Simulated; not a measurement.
# BH4 (doublet): inputs that go wrong at scale of all distances = 0.868

3 inputs are run for BH4 (doublet) as typed; the log has to tell whether the result can be used and what must change.

Method: the settings change from run to run; program: unnamed code, Gaussian basis.

13 further runs of the same task are left out: 12 that didn't finish, 1 set aside as unsound or not needed.

## 1. The geometry

The geometry derives from a PBE0/def2-TZVP stationary point (not a proven minimum). All distances are scaled together.

5 atoms, charge 0, spin multiplicity 2.

Atoms are counted from 1 here; the program's logs count them from 0.

Bond lengths: B1–H2 1.059 Å, B1–H3 1.059 Å, B1–H4 1.059 Å, B1–H5 1.059 Å. Angles: H2–B1–H3 96.8°, H2–B1–H4 96.8°, H2–B1–H5 139.9°, H3–B1–H4 139.9°, H3–B1–H5 96.8°, H4–B1–H5 96.8°.

Geometry (Å):

```xyz
5

B     0.0000    0.0000    0.0000
H     0.3599    0.7052    0.7036
H    -0.3683   -0.7011    0.7035
H    -0.3583    0.7019   -0.7078
H     0.3667   -0.7061   -0.6993
```

## 2. Attempt 1

in.yaml reads:

```yaml
crystal:
  periodic: [false, false, false]
  atoms:
    - {symbol: B, position_ang: [0.000000, 0.000000, 0.000000]}
    - {symbol: H, position_ang: [0.359947, 0.705246, 0.703647]}
    - {symbol: H, position_ang: [-0.368316, -0.701078, 0.703480]}
    - {symbol: H, position_ang: [-0.358321, 0.701905, -0.707804]}
    - {symbol: H, position_ang: [0.366690, -0.706072, -0.699322]}
basis:
  gaussian: {orbitals: 6-31G}
magnetization: {spin_polarized: false, initial_magnetization: 1}
hamiltonian: {pseudopotentials: {relativity: none}}
correlation: {active_space: {window: {electrons: 5, orbitals: 3}, fixed_orbitals: true, states: [{multiplicity: 2, weights: [1, 0.5, 1, 0.5]}]}}
scf: {lower_state_search: off}
```

Launch:

```console
$ dft run in.yaml --threads 1 --pin off --events-out ev --progress --plain --max-ram 2393MiB
```

What it wrote:

```text
Functional definition: HF
  name "HF"
  cite "Fock, Z. Phys. 61, 126 (1930) doi:10.1007/BF01340294"
  parent pbe
  exchange = exact_x
  correlation = 0
these checks for a lower state are left out or cut short: stability, starts, cluster_reference, orbital_swaps, neighbouring_geometries, increment
390 factors; integrals over basis functions are off by at most 7.0e-8 eV
mean field evaluation 1: about -728.8817 eV, gradient 1.1e1 eV
mean field evaluation 2: about -728.8855 eV, gradient 1.1e1 eV
mean field evaluation 4: about -729.2176 eV, gradient 3.2e-1 eV
mean field evaluation 8: about -729.2181 eV, gradient 2.5e-6 eV
mean field -729.21808475 eV, -26.7982703328 hartree, gradient 2.7e-6 eV, S^2 0.750000; 0 other end points of the search recorded, 0 dependent functions left out
reference -729.21808475 eV, -26.7982703328 hartree; 5, 4 occupied and 12, 13 virtual orbitals, 390 factors
Error: 4 states are sought, and the space of determinants holds 3 states of this symmetry and spin
```

Run time: 0.66 s. Hardware: 1 thread of Intel Xeon at 2.50GHz, shared host.

**Diagnosis.** The run stopped with an error. It says: «4 states are sought, and the space of determinants holds 3 states of this symmetry and spin». Cure: ask for fewer states or enlarge the space.

## 3. Attempt 2

in.yaml reads:

```yaml
crystal:
  periodic: [false, false, false]
  atoms:
    - {symbol: B, position_ang: [0.000000, 0.000000, 0.000000]}
    - {symbol: H, position_ang: [0.359947, 0.705246, 0.703647]}
    - {symbol: H, position_ang: [-0.368316, -0.701078, 0.703480]}
    - {symbol: H, position_ang: [-0.358321, 0.701905, -0.707804]}
    - {symbol: H, position_ang: [0.366690, -0.706072, -0.699322]}
basis:
  gaussian: {orbitals: def2-TZVP}
magnetization: {spin_polarized: false, initial_magnetization: 1}
correlation: {active_space: {window: {electrons: 3, orbitals: 3}, states: [{multiplicity: 2, weights: [1, 1]}], root: 5}}
accuracy: high
```

Same command.

What it wrote:

```text
Error: the active space averages no state 5, counted from zero
```

Run time: 0.08 s. Hardware: 1 thread of Intel Xeon at 2.50GHz, shared host.

Diagnosis: The run was refused. The root asked for lies beyond the states averaged. Cure: average more states or name a lower root.

## 4. Attempt 3

in.yaml reads:

```yaml
crystal:
  periodic: [false, false, false]
  atoms:
    - {symbol: B, position_ang: [0.000000, 0.000000, 0.000000]}
    - {symbol: H, position_ang: [0.359947, 0.705246, 0.703647]}
    - {symbol: H, position_ang: [-0.368316, -0.701078, 0.703480]}
    - {symbol: H, position_ang: [-0.358321, 0.701905, -0.707804]}
    - {symbol: H, position_ang: [0.366690, -0.706072, -0.699322]}
basis:
  gaussian: {orbitals: 6-31G, point_charges: [{charge: 0.50, position_ang: [3.998, -0.108, 0.663]}]}
correlation: {active_space: {window: {electrons: 3, orbitals: 3}}}
magnetization: {spin_polarized: true, initial_magnetization: 1}
```

Launched as before.

What it wrote:

```text
Error: invalid value for `correlation.active_space`: it starts from restricted Hartree–Fock orbitals; set hamiltonian.xc: hf without magnetization.spin_polarized
```

It took 0.1 s on 1 thread of Intel Xeon at 2.50GHz, shared host.

**Diagnosis.** The run was refused. An active space is asked on unrestricted orbitals. Fix: drop spin_polarized: true.

## 5. Summary

| attempt | level | ended | cause | time |
| --- | --- | --- | --- | --- |
| 1 | CASCI(5,3)/6-31G | stopped by an error | 4 states are sought, and the space of determinants holds 3 states of this symmetry and spin | 0.66 s |
| 2 | CASSCF(3,3)/def2-TZVP | refused | the root asked for lies beyond the states averaged | 0.08 s |
| 3 | CASSCF(3,3)/6-31G | refused | an active space is asked on unrestricted orbitals | 0.1 s |

1 stopped by an error, 2 refused.
